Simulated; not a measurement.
# AlH₃Cl (doublet): correlated methods under varied settings at distance Al1–H4 along a hydrogen transfer = 1.586 Å

What do other methods and options give for AlH₃Cl (doublet) at this geometry, and how long do they take?

Program: an electronic-structure code, Gaussian basis. Level of theory: the settings change from run to run. These are calculated values, not measurements.

13 further runs of the same task are left out: 9 for a known fault of the program, 1 for a mislabelled method, 1 that didn't finish, 2 set aside as unsound or not needed.

### Step 1. The system

The geometry derives from fragments relaxed apart (PBE0/def2-TZVP) and kept rigid, so it is no stationary point. A hydrogen atom is moved between rigid fragments.

5 atoms, charge 0, spin multiplicity 2.

Atoms are counted from 1 here; the program's logs count them from 0.

Bond lengths: Al1–H2 1.586 Å, Al1–H3 1.586 Å, Al1–H4 1.586 Å. Angles: H2–Al1–H3 120.0°, H2–Al1–H4 120.0°, H3–Al1–H4 120.0°.

### Step 2. CCSD/cc-pVDZ

Input file in.yaml:

```yaml
crystal:
  periodic: [false, false, false]
  atoms:
    - {symbol: Al, position_ang: [-2.038084, 0.000000, 0.000000]}
    - {symbol: H, position_ang: [-2.831008, 1.373384, 0.000000]}
    - {symbol: H, position_ang: [-2.831008, -1.373384, 0.000000]}
    - {symbol: H, position_ang: [-0.452237, 0.000000, 0.000000]}
    - {symbol: Cl, position_ang: [1.724916, 0.000000, 0.000000]}
basis:
  gaussian: {orbitals: cc-pVDZ}
magnetization: {spin_polarized: true, initial_magnetization: 1}
hamiltonian: {xc: {name: PBE0}}
correlation: {method: ccsd, electrons: outside_noble_gas}
```

Command:

```bash
dft run in.yaml --threads 1 --pin off --events-out ev --progress --plain --max-ram 2393MiB
```

Standard output, shortened:

```text
Functional definition: PBE0
  name "PBE0"
  cite "Adamo & Barone, J. Chem. Phys. 110, 6158 (1999) doi:10.1063/1.478522"
  cite "Perdew, Burke & Ernzerhof, Phys. Rev. Lett. 77, 3865 (1996) doi:10.1103/PhysRevLett.77.3865"
  parent pbe
[...]
502 factors; integrals over basis functions are off by at most 1.2e-3 eV
[...]
mean field -19158.73311351 eV, -704.0704556659 hartree, gradient 4.1e-6 eV, S^2 0.753396; 4 other end points of the search recorded, 0 dependent functions left out
10 core orbitals not correlated: weight in the atoms' cores, before any rotation towards them, 1.000 or more for the frozen orbitals, at most 0.000 for the correlated occupied ones
reference -19131.86572832 eV, -703.0830974714 hartree; 7, 6 occupied and 34, 35 virtual orbitals, 502 factors
second order -5.51481847 eV of doubles, -0.22025384 eV of singles
cycle   1  -6.42752606 eV  change   -6.9e-1 eV  update   5.9e-2
[...]
cycle  10  -6.69761109 eV  change    1.0e-5 eV  update   1.5e-5
Total energy: -19138.56333941 eV, -703.3292301391 hartree
```

Run time: 5.5 s. Hardware: 1 thread of Arm Neoverse N1, shared host.

From the report: ⟨S²⟩ of the determinant 0.753 (pure doublet: 0.75); correlation -6.6976 eV; T1 0.029; largest double amplitude 0.04. The orbitals are Kohn-Sham ones, so correlation energy and T1 don't compare with those on Hartree-Fock orbitals.

### Step 3. HF/def2-mTZVP

Changes to in.yaml since step 2:

```diff
@@ -9,5 +9,5 @@
 basis:
-  gaussian: {orbitals: cc-pVDZ}
+  gaussian: {orbitals: def2-mTZVP, point_charges: [{charge: -0.50, position_ang: [5.972, -0.729, -0.879]}]}
 magnetization: {spin_polarized: true, initial_magnetization: 1}
-hamiltonian: {xc: {name: PBE0}}
-correlation: {method: ccsd, electrons: outside_noble_gas}
+hamiltonian: {xc: hf}
+output: {forces: true, orbitals: {seedname: orbitals}}
```

Same command.

Standard output, shortened:

```text
Functional definition: HF
  name "HF"
  cite "Fock, Z. Phys. 61, 126 (1930) doi:10.1007/BF01340294"
  parent pbe
[...]
488 factors; integrals over basis functions are off by at most 6.6e-4 eV
[...]
mean field -19132.39723567 eV, -703.1026300064 hartree, gradient 3.0e-5 eV, S^2 0.759039; 2 other end points of the search recorded, 0 dependent functions left out
[...]
reference -19132.39723567 eV, -703.1026300064 hartree; 17, 16 occupied and 36, 37 virtual orbitals, 488 factors
Total energy: -19132.39723567 eV, -703.1026300064 hartree
Atom 0 at    -2.038084     0.000000     0.000000 Å, force    -0.149149    -0.010839    -0.013047 eV/Å
Atom 1 at    -2.831008     1.373384     0.000000 Å, force     0.065817    -0.100357     0.003075 eV/Å
Atom 2 at    -2.831008    -1.373384     0.000000 Å, force     0.065293     0.106859     0.003374 eV/Å
Atom 3 at    -0.452237     0.000000     0.000000 Å, force    -0.375529     0.011465     0.015998 eV/Å
Atom 4 at     1.724916     0.000000     0.000000 Å, force     0.404149    -0.012364    -0.015147 eV/Å
Dipole moment:    -0.091529    -0.007061    -0.007002 e Å
```

Wall time 1.9 s (1 thread of Arm Neoverse N1, shared host).

From the report: ⟨S²⟩ of the determinant 0.759 (pure doublet: 0.75).

### Step 4. CASCI(1,8)/6-31G

Input file in.yaml:

```yaml
crystal:
  periodic: [false, false, false]
  atoms:
    - {symbol: Al, position_ang: [-2.038084, 0.000000, 0.000000]}
    - {symbol: H, position_ang: [-2.831008, 1.373384, 0.000000]}
    - {symbol: H, position_ang: [-2.831008, -1.373384, 0.000000]}
    - {symbol: H, position_ang: [-0.452237, 0.000000, 0.000000]}
    - {symbol: Cl, position_ang: [1.724916, 0.000000, 0.000000]}
basis:
  gaussian: {orbitals: 6-31G}
magnetization: {spin_polarized: false, initial_magnetization: 1}
correlation: {active_space: {window: {electrons: 1, orbitals: 8}, fixed_orbitals: true, states: [{multiplicity: 2, weights: [1, 0.5, 1, 1]}]}}
output: {forces: true}
```

The command is unchanged.

Standard output, shortened:

```text
Functional definition: HF
  name "HF"
  cite "Fock, Z. Phys. 61, 126 (1930) doi:10.1007/BF01340294"
  parent pbe
[...]
650 factors; integrals over basis functions are off by at most 9.1e-8 eV
[...]
mean field -19130.36227374 eV, -703.0278465348 hartree, gradient 1.3e-6 eV, S^2 0.750000; 12 other end points of the search recorded, 0 dependent functions left out
reference -19130.36227374 eV, -703.0278465348 hartree; 17, 16 occupied and 15, 16 virtual orbitals, 650 factors
state -19130.36227374 eV, -703.0278465348 hartree
state -19119.80449013 eV, -702.6398551434 hartree
state -19116.97968561 eV, -702.5360454920 hartree
state -19116.39156201 eV, -702.5144323483 hartree
[...]
Total energy: -19121.03879041 eV, -702.6852148420 hartree
Atom 0 at    -2.038084     0.000000     0.000000 Å, force    -1.221800    -0.000000    -0.000000 eV/Å
Atom 1 at    -2.831008     1.373384     0.000000 Å, force     0.043617     0.066178     0.000000 eV/Å
Atom 2 at    -2.831008    -1.373384     0.000000 Å, force     0.043617    -0.066178     0.000000 eV/Å
Atom 3 at    -0.452237     0.000000     0.000000 Å, force     4.642852     0.000000    -0.000000 eV/Å
Atom 4 at     1.724916     0.000000     0.000000 Å, force    -3.508287     0.000000     0.000000 eV/Å
Dipole moment:     0.958994    -0.000000    -0.000000 e Å
```

It took 2.1 s on 1 thread of Arm Neoverse N1, shared host.

From the report: 4 determinants; active occupations (of the averaged states) 0.29, 0.29, 0.29, 0.14, 0.00, 0.00, 0.00, 0.00.

### Step 5. BCCD(T)/cc-pVDZ

Input file in.yaml:

```yaml
crystal:
  periodic: [false, false, false]
  atoms:
    - {symbol: Al, position_ang: [-2.038084, 0.000000, 0.000000]}
    - {symbol: H, position_ang: [-2.831008, 1.373384, 0.000000]}
    - {symbol: H, position_ang: [-2.831008, -1.373384, 0.000000]}
    - {symbol: H, position_ang: [-0.452237, 0.000000, 0.000000]}
    - {symbol: Cl, position_ang: [1.724916, 0.000000, 0.000000]}
basis:
  gaussian: {orbitals: cc-pVDZ}
magnetization: {spin_polarized: true, initial_magnetization: 1}
hamiltonian: {xc: {name: B3LYP}}
correlation: {method: bccd_t, electrons: valence}
```

The command is unchanged.

Standard output, shortened:

```text
Functional definition: B3LYP
  name "B3LYP"
  cite "Stephens, Devlin, Chabalowski & Frisch, J. Phys. Chem. 98, 11623 (1994) doi:10.1021/j100096a001"
  cite "Becke, Phys. Rev. A 38, 3098 (1988) doi:10.1103/PhysRevA.38.3098"
  cite "Lee, Yang & Parr, Phys. Rev. B 37, 785 (1988) doi:10.1103/PhysRevB.37.785"
  cite "Vosko, Wilk & Nusair, Can. J. Phys. 58, 1200 (1980) doi:10.1139/p80-159"
[...]
502 factors; integrals over basis functions are off by at most 1.2e-3 eV
[...]
mean field -19167.38764552 eV, -704.3885038509 hartree, gradient 1.9e-6 eV, S^2 0.752651; 4 other end points of the search recorded, 0 dependent functions left out
10 core orbitals not correlated: weight in the atoms' cores, before any rotation towards them, 1.000 or more for the frozen orbitals, at most 0.000 for the correlated occupied ones
reference -19131.79160348 eV, -703.0803734338 hartree; 7, 6 occupied and 34, 35 virtual orbitals, 502 factors
second order -5.54271005 eV of doubles, -0.25460013 eV of singles
cycle   1  -6.50349579 eV  change   -7.1e-1 eV  update   6.0e-2
[...]
cycle  11  -6.76000162 eV  change    2.0e-6 eV  update   7.7e-6
perturbative correction -0.08286194 eV, -0.0030451202 hartree
Total energy: -19138.63446704 eV, -703.3318440314 hartree
```

Wall time 6.5 s (1 thread of Arm Neoverse N1, shared host).

From the report: ⟨S²⟩ of the determinant 0.753 (pure doublet: 0.75); correlation -6.8429 eV; largest double amplitude 0.04.

### Step 6. CCSD on UHF/cc-pVDZ

Changes to in.yaml since step 5:

```diff
@@ -11,3 +11,3 @@
 magnetization: {spin_polarized: true, initial_magnetization: 1}
-hamiltonian: {xc: {name: B3LYP}}
-correlation: {method: bccd_t, electrons: valence}
+correlation: {method: ccsd, electrons: outside_noble_gas}
+output: {forces: true}
```

Launched as before.

Standard output, shortened:

```text
Functional definition: HF
  name "HF"
  cite "Fock, Z. Phys. 61, 126 (1930) doi:10.1007/BF01340294"
  parent pbe
[...]
502 factors; integrals over basis functions are off by at most 1.2e-3 eV
[...]
mean field -19132.31109568 eV, -703.0994644201 hartree, gradient 1.2e-6 eV, S^2 0.759298; 12 other end points of the search recorded, 0 dependent functions left out
determinant -19132.31109568 eV, -703.0994644201 hartree, with singles and doubles -19138.64668311 eV, -703.3322929638 hartree
determinant -19131.80941042 eV, -703.0810278269 hartree, with singles and doubles -19138.10865061 eV, -703.3125206339 hartree
determinant -19131.80037599 eV, -703.0806958176 hartree, with singles and doubles -19138.10032552 eV, -703.3122146925 hartree
determinant -19132.31109568 eV, -703.0994644201 hartree, with singles and doubles -19138.64690322 eV, -703.3323010524 hartree
[...]
reference -19132.31109568 eV, -703.0994644201 hartree; 7, 6 occupied and 34, 35 virtual orbitals, 502 factors
second order -5.23236172 eV of doubles, -0.00000000 eV of singles
cycle   1  -6.33580899 eV  change   -1.5e-6 eV  update   2.4e-6
[...]
cycle   5  -6.33581039 eV  change   -1.5e-7 eV  update   1.6e-7
[...]
Total energy: -19138.64690607 eV, -703.3323011572 hartree
Atom 0 at    -2.038084     0.000000     0.000000 Å, force    -0.384543     0.000000     0.000000 eV/Å
Atom 1 at    -2.831008     1.373384     0.000000 Å, force     0.072615     0.021132     0.000000 eV/Å
Atom 2 at    -2.831008    -1.373384     0.000000 Å, force     0.072615    -0.021132    -0.000000 eV/Å
Atom 3 at    -0.452237     0.000000     0.000000 Å, force     0.282972    -0.000000    -0.000000 eV/Å
Atom 4 at     1.724916     0.000000     0.000000 Å, force    -0.043658    -0.000000    -0.000000 eV/Å
Dipole moment:    -0.257977    -0.000000     0.000000 e Å
```

Wall time 13 s (1 thread of Arm Neoverse N1, shared host).

From the report: ⟨S²⟩ of the determinant 0.759 (pure doublet: 0.75); correlation -6.3358 eV; T1 0.013; largest double amplitude 0.04.

### Step 7. CISD/def2-SVPD

Changes to in.yaml since step 6:

```diff
@@ -9,5 +9,5 @@
 basis:
-  gaussian: {orbitals: cc-pVDZ}
-magnetization: {spin_polarized: true, initial_magnetization: 1}
-correlation: {method: ccsd, electrons: outside_noble_gas}
+  gaussian: {orbitals: def2-SVPD}
+magnetization: {spin_polarized: false, initial_magnetization: 1}
+correlation: {active_space: {ras: {orbitals: [6, 1, 58], electrons: 13, max_holes: 2, max_particles: 2}, fixed_orbitals: true}}
 output: {forces: true}
```

Same command.

Standard output, shortened:

```text
Functional definition: HF
  name "HF"
  cite "Fock, Z. Phys. 61, 126 (1930) doi:10.1007/BF01340294"
  parent pbe
[...]
694 factors; integrals over basis functions are off by at most 1.0e-3 eV
[...]
mean field -19126.27009171 eV, -702.8774616190 hartree, gradient 2.1e-6 eV, S^2 0.750000; 12 other end points of the search recorded, 0 dependent functions left out
reference -19126.27009171 eV, -702.8774616190 hartree; 17, 16 occupied and 58, 59 virtual orbitals, 694 factors
state -19132.61189136 eV, -703.1105184575 hartree
[...]
Total energy: -19132.61189136 eV, -703.1105184575 hartree
Atom 0 at    -2.038084     0.000000     0.000000 Å, force    -0.428971    -0.000000    -0.000000 eV/Å
Atom 1 at    -2.831008     1.373384     0.000000 Å, force     0.143637    -0.090980     0.000000 eV/Å
Atom 2 at    -2.831008    -1.373384     0.000000 Å, force     0.143637     0.090980    -0.000000 eV/Å
Atom 3 at    -0.452237     0.000000     0.000000 Å, force     0.242601     0.000000     0.000000 eV/Å
Atom 4 at     1.724916     0.000000     0.000000 Å, force    -0.100903     0.000000     0.000000 eV/Å
Dipole moment:    -0.274950    -0.000000    -0.000000 e Å
```

Run time: 39 s. Hardware: 1 thread of Arm Neoverse N1, shared host; peak memory 0.7 GiB.

From the report: 83,996 determinants.

### Step 8. CCSD(T) on ROHF/cc-pVDZ

Changes to in.yaml since step 7:

```diff
@@ -9,5 +9,6 @@
 basis:
-  gaussian: {orbitals: def2-SVPD}
+  gaussian: {orbitals: cc-pVDZ, point_charges: [{charge: -0.50, position_ang: [6.587, 0.555, 0.591]}]}
 magnetization: {spin_polarized: false, initial_magnetization: 1}
-correlation: {active_space: {ras: {orbitals: [6, 1, 58], electrons: 13, max_holes: 2, max_particles: 2}, fixed_orbitals: true}}
+correlation: {method: ccsd_t, electrons: valence}
+accuracy: high
 output: {forces: true}
```

Launched as before.

Standard output, shortened:

```text
Functional definition: HF
  name "HF"
  cite "Fock, Z. Phys. 61, 126 (1930) doi:10.1007/BF01340294"
  parent pbe
[...]
1062 factors; integrals over basis functions are off by at most 2.5e-8 eV
[...]
mean field -19132.17831363 eV, -703.0945847698 hartree, gradient 2.6e-8 eV, S^2 0.750000; 10 other end points of the search recorded, 0 dependent functions left out
[...]
determinant -19132.17831363 eV, -703.0945847698 hartree, with singles and doubles -19138.62214767 eV, -703.3313913027 hartree
determinant -19131.68708570 eV, -703.0765324761 hartree, with singles and doubles -19138.09526736 eV, -703.3120288086 hartree
determinant -19132.17831363 eV, -703.0945847698 hartree, with singles and doubles -19138.62229423 eV, -703.3313966890 hartree
determinant -19131.68708570 eV, -703.0765324761 hartree, with singles and doubles -19138.09512414 eV, -703.3120235452 hartree
[...]
reference -19132.17831363 eV, -703.0945847698 hartree; 7, 6 occupied and 34, 35 virtual orbitals, 1062 factors
second order -5.27913498 eV of doubles, -0.08007610 eV of singles
cycle   1  -6.44398261 eV  change   -2.0e-6 eV  update   1.5e-6
[...]
cycle  18  -6.44398237 eV  change  -7.5e-11 eV  update   1.6e-9
perturbative correction -0.07894840 eV, -0.0029013003 hartree
[...]
Total energy: -19138.70124441 eV, -703.3342980544 hartree
Atom 0 at    -2.038084     0.000000     0.000000 Å, force    -0.218403     0.004972     0.005180 eV/Å
Atom 1 at    -2.831008     1.373384     0.000000 Å, force     0.016725     0.033160    -0.001345 eV/Å
Atom 2 at    -2.831008    -1.373384     0.000000 Å, force     0.016749    -0.036407    -0.001237 eV/Å
Atom 3 at    -0.452237     0.000000     0.000000 Å, force     0.163566    -0.004606    -0.005958 eV/Å
Atom 4 at     1.724916     0.000000     0.000000 Å, force     0.023017     0.004334     0.004639 eV/Å
Dipole moment:    -0.161068     0.003773     0.003587 e Å
```

Wall time 41 s (1 thread of Arm Neoverse N1, shared host); peak memory 0.27 GiB.

From the report: correlation -6.5229 eV; T1 0.016; largest double amplitude 0.04.

### Step 9. The runs in one table

Where basis and cores are those of an earlier UCCSDT(Q)/cc-pVDZ run (-19138.7491 eV), and the state is the same kind, the miss against it is given.

| level | correlated | functions | energy (eV) | from UCCSDT(Q) (meV) | time |
| --- | --- | --- | --- | --- | --- |
| CCSD/cc-pVDZ (on PBE0 orbitals) | outside noble gas | 51 | -19138.5633 | 185.7 | 5.5 s |
| HF/def2-mTZVP (beside a point charge) |  | 53 | -19132.3972 |  | 1.9 s |
| CASCI(1,8)/6-31G (mean of several states) |  | 32 | -19121.0388 |  | 2.1 s |
| BCCD(T)/cc-pVDZ (on B3LYP orbitals) | valence | 51 | -19138.6345 | 114.6 | 6.5 s |
| CCSD on UHF/cc-pVDZ | outside noble gas | 51 | -19138.6469 | 102.1 | 13 s |
| CISD/def2-SVPD | outside noble gas | 75 | -19132.6119 |  | 39 s |
| CCSD(T) on ROHF/cc-pVDZ (beside a point charge) | valence | 51 | -19138.7012 |  | 41 s |

### Step 10. Results

| quantity | value |
| --- | --- |
| runs | 7 |
| quickest | HF/def2-mTZVP (beside a point charge), 1.9 s |
| slowest | CCSD(T) on ROHF/cc-pVDZ (beside a point charge), 41 s |

What this shows: Total energies in different bases, with other cores or another treatment of relativity can't be set against each other. CCSD(T) on ROHF/cc-pVDZ (beside a point charge) took 22 times as long as HF/def2-mTZVP (beside a point charge); the jobs differ in more than the method. Among the correlated runs with a miss given, it spans +102 to +186 meV. Cores frozen from Kohn-Sham orbitals shift the total energy.
